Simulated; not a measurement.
C$_{2}$H$_{4}$ClF, closed shell: a nudged elastic band.

Input (in.yaml):

```yaml
crystal:
  periodic: [false, false, false]
  atoms:
    - {symbol: Cl, position_ang: [0.292666, -2.037094, 0.332662]}
    - {symbol: C, position_ang: [-0.177709, -0.504996, -0.448936]}
    - {symbol: H, position_ang: [0.303092, -0.511135, -1.428145]}
    - {symbol: F, position_ang: [-1.525967, -0.519112, -0.647148]}
    - {symbol: C, position_ang: [0.207496, 0.673167, 0.394485]}
    - {symbol: H, position_ang: [-0.107204, 1.590413, -0.108032]}
    - {symbol: H, position_ang: [1.287694, 0.697339, 0.537298]}
    - {symbol: H, position_ang: [-0.280068, 0.611519, 1.367817]}
basis:
  gaussian: {orbitals: def2-SVP}
hamiltonian: {xc: pbe0, dispersion: d4}
neb:
  images: 1
  climbing: true
  max_iterations: 30
  initial_path: idpp
  final_atoms:
    - {symbol: Cl, position_ang: [0.132951, -1.982034, 2.073601]}
    - {symbol: C, position_ang: [-0.151261, 0.119340, -1.018410]}
    - {symbol: H, position_ang: [0.546319, -0.442678, -1.630149]}
    - {symbol: F, position_ang: [-1.414973, -0.079377, -1.384350]}
    - {symbol: C, position_ang: [0.175299, 0.914173, -0.015710]}
    - {symbol: H, position_ang: [-0.576135, 1.454418, 0.546157]}
    - {symbol: H, position_ang: [1.219304, 1.051050, 0.230747]}
    - {symbol: H, position_ang: [0.068498, -1.034792, 1.198113]}
```

Command:

```bash
dft run in.yaml --threads 2 --pin off --events-out ev --progress --plain --max-ram 4352MiB
```

What the program printed:

```
Functional definition: PBE0
  name "PBE0"
  cite "Adamo & Barone, J. Chem. Phys. 110, 6158 (1999) doi:10.1063/1.478522"
  cite "Perdew, Burke & Ernzerhof, Phys. Rev. Lett. 77, 3865 (1996) doi:10.1103/PhysRevLett.77.3865"
  parent pbe
  parameter a = 0.25
  parameter kappa = 0.804
  parameter beta = 0.06672455060314922
  exchange = (1 - a)*pbe_x(kappa = kappa, mu = beta*pi^2/3) + a*exact_x
  correlation = pbe_c(beta = beta)
861 factors; integrals over basis functions are off by at most 3.2e-4 eV
mean field evaluation 1: about -17358.9059 eV, gradient 3.7e1 eV
mean field evaluation 2: about -17358.6837 eV, gradient 3.8e1 eV
mean field evaluation 4: about -17361.9374 eV, gradient 1.3e0 eV
mean field evaluation 8: about -17361.9688 eV, gradient 5.0e-2 eV
mean field -17361.96876994 eV, -638.0405839302 hartree, gradient 2.9e-5 eV, S^2 0.000000; 0 other end points of the search recorded, 0 dependent functions left out
the calculation of the forces begins
reference -17361.96878993 eV, -638.0405846649 hartree; 21, 21 occupied and 59, 59 virtual orbitals, 861 factors
860 factors; integrals over basis functions are off by at most 5.1e-4 eV
mean field evaluation 16: about -17357.3455 eV, gradient 3.7e1 eV
mean field -17360.93193709 eV, -638.0024810258 hartree, gradient 1.3e-5 eV, S^2 0.000000; 0 other end points of the search recorded, 0 dependent functions left out
the calculation of the forces begins
reference -17360.93195796 eV, -638.0024817927 hartree; 21, 21 occupied and 59, 59 virtual orbitals, 860 factors
WARN: NEB end point (image 0): max|allowed force component| = 5.062e-1 eV/Å (the criterion of neb.relax_end_points is 1.000e-2). That is over neb.f_tol: it is no minimum, so the barrier can be far off. Relax it first
WARN: NEB end point (image 2): max|allowed force component| = 7.352e-1 eV/Å (the criterion of neb.relax_end_points is 1.000e-2). That is over neb.f_tol: it is no minimum, so the barrier can be far off. Relax it first
861 factors; integrals over basis functions are off by at most 8.6e-4 eV
mean field evaluation 32: about -17357.4793 eV, gradient 1.1e1 eV
mean field -17357.88670649 eV, -637.8905708654 hartree, gradient 3.1e-5 eV, S^2 0.000000; 0 other end points of the search recorded, 0 dependent functions left out
the calculation of the forces begins
reference -17357.88672669 eV, -637.8905716075 hartree; 21, 21 occupied and 59, 59 virtual orbitals, 861 factors
NEB iter   1: max|band force component| = 1.974e0 eV/Å  barrier→ = 4.0770 eV  barrier← = 3.0247 eV  Δτ_max = 0.2000 Å  (77 SCF iters)
NEB iter   2: max|band force component| = 1.328e0 eV/Å  barrier→ = 2.9823 eV  barrier← = 1.9300 eV  Δτ_max = 0.2000 Å  (32 SCF iters)
NEB iter   3: max|band force component| = 2.220e0 eV/Å  barrier→ = 2.8684 eV  barrier← = 1.8161 eV  Δτ_max = 0.0994 Å  (33 SCF iters)
NEB iter   4: max|band force component| = 6.989e-1 eV/Å  barrier→ = 2.6227 eV  barrier← = 1.5704 eV  Δτ_max = 0.1222 Å  (32 SCF iters)
NEB iter   5: max|band force component| = 4.095e-1 eV/Å  barrier→ = 2.5486 eV  barrier← = 1.4963 eV  CI = image 1  Δτ_max = 0.1111 Å  (31 SCF iters)
NEB iter   6: max|band force component| = 6.333e-1 eV/Å  barrier→ = 2.4962 eV  barrier← = 1.4439 eV  CI = image 1  Δτ_max = 0.0519 Å  (32 SCF iters)
NEB iter   7: max|band force component| = 3.476e-1 eV/Å  barrier→ = 2.4760 eV  barrier← = 1.4237 eV  CI = image 1  Δτ_max = 0.0260 Å  (32 SCF iters)
NEB iter   8: max|band force component| = 2.780e-1 eV/Å  barrier→ = 2.4735 eV  barrier← = 1.4212 eV  CI = image 1  Δτ_max = 0.0207 Å  (32 SCF iters)
NEB iter   9: max|band force component| = 2.478e-1 eV/Å  barrier→ = 2.4720 eV  barrier← = 1.4197 eV  CI = image 1  Δτ_max = 0.0033 Å  (31 SCF iters)
NEB iter  10: max|band force component| = 2.261e-1 eV/Å  barrier→ = 2.4715 eV  barrier← = 1.4192 eV  CI = image 1  Δτ_max = 0.0028 Å  (25 SCF iters)
NEB iter  11: max|band force component| = 2.001e-1 eV/Å  barrier→ = 2.4711 eV  barrier← = 1.4188 eV  CI = image 1  Δτ_max = 0.0032 Å  (25 SCF iters)
NEB iter  12: max|band force component| = 1.656e-1 eV/Å  barrier→ = 2.4705 eV  barrier← = 1.4182 eV  CI = image 1  Δτ_max = 0.0057 Å  (26 SCF iters)
NEB iter  13: max|band force component| = 9.153e-2 eV/Å  barrier→ = 2.4698 eV  barrier← = 1.4175 eV  CI = image 1  Δτ_max = 0.0051 Å  (27 SCF iters)
NEB iter  14: max|band force component| = 5.529e-2 eV/Å  barrier→ = 2.4696 eV  barrier← = 1.4173 eV  CI = image 1  Δτ_max = 0.0062 Å  (27 SCF iters)
NEB iter  15: max|band force component| = 4.226e-2 eV/Å  barrier→ = 2.4697 eV  barrier← = 1.4174 eV  CI = image 1  Δτ_max = 0.0000 Å  (751 SCF iters)
Total energy: -17359.60564730 eV, -637.9537407751 hartree
Atom 0 at    -0.154691    -1.804520     1.349102 Å, force     0.000219     0.010432    -0.014616 eV/Å
Atom 1 at    -0.207610    -0.224283    -0.711094 Å, force     0.009148     0.004149    -0.035235 eV/Å
Atom 2 at     0.404987    -0.992400    -1.191277 Å, force     0.001512    -0.016493     0.006536 eV/Å
Atom 3 at    -1.449364    -0.253324    -1.050006 Å, force    -0.009075    -0.007985     0.012691 eV/Å
Atom 4 at     0.277012     0.774573     0.137779 Å, force    -0.002248     0.003007     0.027797 eV/Å
Atom 5 at    -0.400560     1.605682     0.352011 Å, force    -0.000545     0.000797     0.003367 eV/Å
Atom 6 at     1.345930     0.993444     0.062268 Å, force     0.002397    -0.004993    -0.000340 eV/Å
Atom 7 at     0.184296    -0.099070     1.051218 Å, force    -0.001408     0.011085    -0.000201 eV/Å
Dipole moment:     0.228667     0.741176    -0.712022 e Å

[the SCF lines of later steps are left out]
```

The lines “mean field evaluation” count trial sets of orbitals through the whole run, from several starts and some on an approximate energy, so they need not fall steadily or lie above the final value.

Hardware: 2 CPU threads of an Arm Neoverse N1, shared host. Wall time about 91 s.


The run ended normally. One image cannot map a path; it gives at best a single point between the ends.